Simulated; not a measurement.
System: C2H3, charge 0, doublet. C2H3 (SMILES C=[CH], doublet).
B3LYP-D3(BJ)/def2-TZVP minimum from the program:
```
C
C 1 1.3014
H 2 1.0786 1 138.61
H 1 1.0866 2 122.29 3 -180.00
H 1 1.0922 4 115.87 2 -180.00
```
Charge 0, spin multiplicity 2.

Property: enthalpy of formation at 298 K (by atomisation, with harmonic B3LYP-D3(BJ) thermal terms and the atoms' measured values of the G2/97 table; no spin-orbit terms), in kcal/mol. UHF or UKS for unpaired electrons; spin-orbit terms are left out. CBS(X,Y): correlation extrapolated as X^-3, Hartree-Fock from the larger set (Q,5: extrapolated as (X+1)exp(-9√X)). A bracket is a step between two methods taken in the basis named. The functionals are non-relativistic, so their misses hold any scalar relativity. '+ core + X2C': CCSD(T) terms for core correlation (cc-pwCVTZ) and scalar relativity (cc-pVTZ-DK). Where a partner has so few electrons that a lower coupled-cluster level is exact, that level stands in. The UHF reference of C2H3 ([CH]=C, doublet) is spin-contaminated (<S^2> up to 0.19 over the pure value in the sets run).

Measured: 71.6 kcal/mol, 299.6 kJ/mol (G2/97 table in ASE (Curtiss et al.)); atomic spin-orbit terms, which the calculations lack, would raise the computed values.

Q: What does PBE/def2-TZVPD give here, and how do the other levels compare?

A: PBE gives 59.2 kcal/mol, 12.4 kcal/mol below it. Errors of the others: r2SCAN/def2-TZVPD -4.6; PBE0/def2-TZVPD -4.2; wB97M-V/def2-TZVPD -0.1; CCSD(T)/CBS(cc-pVQZ,cc-pV5Z) + core + X2C 0.0; CCSD(T)/CBS(cc-pVQZ,cc-pV5Z) + [CCSDT(Q) - CCSD(T)]/cc-pVTZ + core + X2C -0.5 kcal/mol. Nearer than PBE: r2SCAN/def2-TZVPD, PBE0/def2-TZVPD, wB97M-V/def2-TZVPD, CCSD(T)/CBS(cc-pVQZ,cc-pV5Z) + core + X2C, CCSD(T)/CBS(cc-pVQZ,cc-pV5Z) + [CCSDT(Q) - CCSD(T)]/cc-pVTZ + core + X2C.
